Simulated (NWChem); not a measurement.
# SiS (SMILES [Si-]#[S+]): r2SCAN/def2-TZVP

Wanted: energy and one-electron properties of SiS. 

The results are computed with NWChem 7.3.0.

3 further runs of the same task are left out: 3 set aside as unsound or not needed.

**Measured values to compare with.**

NIST CCCBDB quotes, for the gas: dipole moment 1.73 D.

How close the calculation comes is told below.

**1. The system as given**

SiS: 2 atoms, total charge 0, spin state singlet. SMILES: `[Si-]#[S+]`. The bond length is the measured one.

Bond lengths: Si1–S2 1.929 Å.

**2. Energy and one-electron properties at r2SCAN/def2-TZVP**

The input, job.nw:

```
start job
memory 2200 mb

geometry units atomic noautosym nocenter noautoz
  Si  0.00000000  0.00000000  0.00000000
  S   0.00000000  0.00000000  3.64588830
end

basis spherical bse
  * library def2-TZVP
end

dft
  xc r2scan
  mult 1
  grid lebedev 150 18
  convergence energy 1e-08
  maxiter 100
  mulliken
  noprint "final vectors analysis"
end

property
  dipole
  quadrupole
  mulliken
end

task dft property
```

On the command line:

```console
nwchem job.nw > job.out
```

The program printed:

```text
[...]
          Wavefunction type:  closed shell.
          No. of atoms     :     2
          No. of electrons :    30
[...]
          Charge           :     0
          Spin multiplicity:     1
[...]
          AO basis - number of functions:    74
[...]
              XC Information
              --------------
                      r^2SCAN Method XC Functional
               r^2SCAN metaGGA Exchange Functional  1.000
                     r^2SCAN Correlation Potential  1.000
[...]
 d= 0,ls=0.0,diis     1   -687.6006929169 -7.49D+02  2.01D-02  7.54D-01     1.5
[...]
 d= 0,ls=0.0,diis    11   -687.6568207743 -3.14D-11  9.42D-08  6.25D-11    12.8
         Total DFT energy =     -687.656820774289
      One electron energy =    -1073.689069460187
           Coulomb energy =      371.102071355512
    Exchange-Corr. energy =      -46.508896379030
 Nuclear repulsion energy =       61.439073709417
[...]
      Total Density - Mulliken Population Analysis
     ---------------------------------------------
    Atom       Charge   Shell Charges
 -----------   ------   -------------------------------------------------------
    1 Si  14    13.74   2.00  0.58  1.38  1.12  0.76  4.11  1.70  0.48  1.05  0.37  0.06  0.10  0.02
    2 S   16    16.26   2.01  0.48  1.48  1.10  0.78  4.19  1.67  0.92  2.36  1.22  0.02  0.04  0.00
[...]
   Dipole moment        1.5612132612 Debye(s)
             DMX       -0.0000000280 DMXEFC        0.0000000000
             DMY        0.0000000186 DMYEFC        0.0000000000
             DMZ       -1.5612132612 DMZEFC        0.0000000000
   -EFC- dipole         0.0000000000 DEBYE(S)
   Total dipole         1.5612132612 DEBYE(S)
[...]
```

Wall time 14 s (1 thread of Intel Xeon 6975P-C (Granite Rapids), shared host); peak memory 0.11 GiB.

Atomic charges (e):

```tsv
atom	Mulliken	Löwdin
Si1	+0.259	-0.140
S2	-0.259	+0.140
```

**3. Outcome**

At r2SCAN/def2-TZVP:

| quantity | value |
| --- | --- |
| total energy | -687.65682 Eh |
| dipole moment | 1.56 D |

Experiment gives 1.73 D for the dipole moment (NIST CCCBDB), so the computed value is 0.17 D (10 %) too low.
